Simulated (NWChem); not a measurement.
**TPSSh/6-31G(d) (spherical functions) run of C2H8Si (dimethylsilane)**

Wanted: the energy of C2H8Si (dimethylsilane). 

The results are computed with NWChem 7.3.0.

1 further run of the same task is left out (it didn't finish).

**Experimental background.**

From NIST CCCBDB, for the gas: dipole moment 0.75 D.

The runs below are set against these values where they give the same quantity.

### 1 The structure to begin with

C2H8Si has 11 atoms, charge 0, and is taken as a singlet. As SMILES, `C[SiH2]C`. Geometry: relaxed at PBE0-D4/def2-TZVP.

Bond lengths: C1–Si2 1.872 Å, Si2–C3 1.872 Å, C1–H4 1.092 Å, C1–H5 1.093 Å, C1–H6 1.093 Å, Si2–H7 1.491 Å, Si2–H8 1.491 Å, C3–H9 1.093 Å, C3–H10 1.092 Å, C3–H11 1.093 Å. Some angles: C1–Si2–C3 111.5°, C1–Si2–H7 109.5°, C1–Si2–H8 109.5°, C3–Si2–H7 109.5°, C3–Si2–H8 109.5°, Si2–C1–H4 111.0°, Si2–C1–H5 110.9°, Si2–C1–H6 110.9°, Si2–C3–H9 110.9°, Si2–C3–H10 111.0°.

### 2 A single-point energy at TPSSh/6-31G(d) (spherical functions)

Input file job.nw:

```
START job
TITLE "C2H8Si energy"
memory 2200 mb

GEOMETRY noautosym nocenter noautoz
   C     -1.050200     0.967200    -0.661200
   Si    -0.309200    -0.653200    -0.087600
   C      1.346600    -0.392300     0.745700
   H     -2.015800     0.806900    -1.146100
   H     -0.391700     1.464600    -1.377800
   H     -1.204900     1.644900     0.182100
   H     -0.139900    -1.564200    -1.256100
   H     -1.245100    -1.319300     0.863300
   H      2.058200     0.075200     0.060400
   H      1.772600    -1.342000     1.077400
   H      1.244800     0.255200     1.620300
END

BASIS spherical bse
   * library 6-31G*
END

DFT
   xc xctpssh
   grid fine
   convergence energy 1e-08
   maxiter 100
   mulliken
   noprint "final vectors analysis"
END

TASK dft energy
```

Started as:

```
$ nwchem job.nw > job.out
```

The program printed:

```text
[...]
          Wavefunction type:  closed shell.
          No. of atoms     :    11
          No. of electrons :    34
[...]
          Charge           :     0
          Spin multiplicity:     1
[...]
          AO basis - number of functions:    62
[...]
              XC Information
              --------------
                  TPSS hybrid Method XC Functional
                     Hartree-Fock (Exact) Exchange  0.100
                  TPSS metaGGA Exchange Functional  0.900
             TPSS03 metaGGA Correlation Functional  1.000
[...]
 d= 0,ls=0.0,diis     1   -370.5144733761 -4.85D+02  7.07D-03  1.94D-01     2.9
[...]
 d= 0,ls=0.0,diis     8   -370.5415200403 -1.52D-11  5.34D-08  1.28D-11    18.2
         Total DFT energy =     -370.541520040272
      One electron energy =     -735.349967155827
           Coulomb energy =      285.491623261621
    Exchange-Corr. energy =      -34.841688635663
 Nuclear repulsion energy =      114.158512489598
[...]
      Total Density - Mulliken Population Analysis
     ---------------------------------------------
    Atom       Charge   Shell Charges
 -----------   ------   -------------------------------------------------------
    1 C    6     6.72   2.00  0.66  2.11  0.72  1.21  0.02
    2 Si  14    13.44   2.00  2.00  5.96  0.94  1.85  0.21  0.29  0.18
    3 C    6     6.72   2.00  0.66  2.11  0.72  1.21  0.02
    4 H    1     0.82   0.52  0.29
    5 H    1     0.82   0.52  0.30
    6 H    1     0.82   0.52  0.30
    7 H    1     1.10   0.51  0.59
    8 H    1     1.10   0.51  0.59
    9 H    1     0.82   0.52  0.30
   10 H    1     0.82   0.52  0.29
[...]
```

It took 19 s on 1 thread of Intel Xeon Platinum 8375C at 2.90GHz (Ice Lake), shared host; peak memory 0.12 GiB.

### 3 Outcome

Level: TPSSh/6-31G* (spherical functions).

| quantity | value |
| --- | --- |
| total energy | -370.54152 Eh |
| dipole moment | 0.85 D |

Experiment gives 0.75 D for the dipole moment (NIST CCCBDB), so the computed value is 0.10 D (13 %) too high.
